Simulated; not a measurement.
With DFT-PBE with PAW potentials, PbCl2 in the orthorhombic phase (Pnma; Pb on 4c, Cl on 4c, Cl on 4c) relaxes to a = 7.801 Å, b = 4.580 Å, c = 9.479 Å. Cl on 4c has 3 nearest neighbours from 2.81 Å (trigonal pyramidal). Its formation energy from the elements is -1.16 eV/atom, with no fitted shifts.

It is gapped at this level: 3.75 eV (indirect). The hole mass is 1.8, 2.8, 5.9 mₑ (principal values).

Measured, for comparison: gap (eV) 4.86 [temperature not stated; as given in arXiv:1606.03425] against 3.75 (no spin–orbit coupling); ΔH_f (eV/atom) -1.24 [room temperature; 298 K; as given in Amanda Wang, Ryan Kingsbury, Matthew McDermott et al., Scientific Reports (2021), doi:10.1038/s41598-021-94550-5] against -1.16. The calculation is for a static lattice.

The cell is a constructed one: a structure type filled with these elements; the Crystallography Open Database files this formula in space group No. 62, but the cells were not matched. Its standing as an ambient phase is unchecked. The cell was relaxed with PBE under the symmetry of its start; its stability against distortions is not shown here. The references are the lowest solids computed at this level, not always the standard phases (solids in place of the gases). Spin–orbit coupling is left out wherever it is not named.

Potentials: the later of the program's two PAW sets.
